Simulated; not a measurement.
According to DFT-PBE with PAW potentials, K$_{2}$S in the anti-fluorite structure (Fm-3m) relaxes to a = 7.462 Å. K has 4 nearest neighbours from 3.23 Å (tetrahedral); S has 8 nearest neighbours from 3.23 Å (cubic). Its formation energy from the elements is -1.08 eV/atom, with no fitted shifts.

It is gapped at this level: 2.32 eV (indirect). The valence maximum lies at X and the conduction minimum at Γ. The screened hybrid HSE06 puts the gap at 3.24 eV. The electron mass is 0.36 mₑ (isotropic).

An equation-of-state fit gives a bulk modulus of 183 kbar. The relaxed-ion elastic constants in GPa are C11 = 34.2, C12 = 10.4, C44 = 8.4. The elastic constants imply a Debye temperature near 238 K. Perturbation theory gives ε∞ = 3.10. Letting the ions move raises it to ε0 = 6.39. Born charges are K +0.98, S -1.95 e. The phonon dispersion is stable (no imaginary branch). Without the LO–TO term the highest mode at Γ lies at 156 cm^-1. Bader charges are K +0.76, S -1.52 e.

Measured, for comparison: a (Å) 7.391 [temperature not stated; as given in Syrotyuk, Shved, Condensed Matter Physics (2015), arXiv:1510.06546] against 7.462; ΔH_f (eV/atom) -1.31 [room temperature; 298 K; as given in Yubo Zhang, Daniil A. Kitchaev, Julia Yang et al., npj Computational Materials (2018), doi:10.1038/s41524-018-0065-z] against -1.08. The calculation is for a static lattice.

Symmetry was held in the PBE relaxation. The references are the lowest solids computed at this level, not always the standard phases.

Potentials: the later of the program's two PAW sets.
